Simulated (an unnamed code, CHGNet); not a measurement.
Rutile CrO2: properties by level of theory

Reference values: lattice constant a 4.419 Å (measured, room temperature, no zero-point or thermal correction; as tabulated in Hiroi (2015), arXiv:1503.02262); lattice parameter c 2.915 Å (measured, room temperature, no zero-point or thermal correction; as tabulated in Hiroi (2015), arXiv:1503.02262).

```tsv
level (code)	lattice constant a (Å)	c axis length (Å)
CHGNet-r²SCAN (CHGNet)	4.384	___
LDA (unnamed code)	4.353	___
PBE (unnamed code)	4.444	2.921
rVV10 (unnamed code)	4.453	2.942
PBE+U (unnamed code)	4.480	2.971
r²SCAN (unnamed code)	___	2.912
```

**Question.** Some entries are withheld; supply them.

**Answer.** 
- CHGNet-r²SCAN (CHGNet), c axis length (Å): 2.959
- LDA (unnamed code), c axis length (Å): 2.856
- r²SCAN (unnamed code), lattice constant a (Å): 4.404

Differences from the reference values (errors of the level alone only where the reference is corrected to a static lattice):

```
level          lattice constant a (%)  lattice parameter c (%)
-------------  ----------------------  -----------------------
CHGNet-r²SCAN                   -0.79                    +1.51
LDA                             -1.49                    -2.02
PBE                             +0.57                    +0.21
rVV10                           +0.77                    +0.93
PBE+U                           +1.38                    +1.92
r²SCAN                          -0.34                    -0.10
```

Nearest: lattice constant a, not ranked (reference at room or unstated temperature); lattice parameter c, not ranked (reference at room or unstated temperature).

Machine-learned potentials (CHGNet-r²SCAN) are trained on DFT data, which may include these solids.

The unnamed code's density-functional and Hartree–Fock values are scalar-relativistic unless marked +SOC, with PAW data made under PBE.

Spin-polarised runs: LDA (parallel moments), PBE (parallel moments), rVV10 (parallel moments), PBE+U (parallel moments), r²SCAN (parallel moments).

Differences are worked out from the printed values.

The computed numbers hold no vibrational or temperature effects.
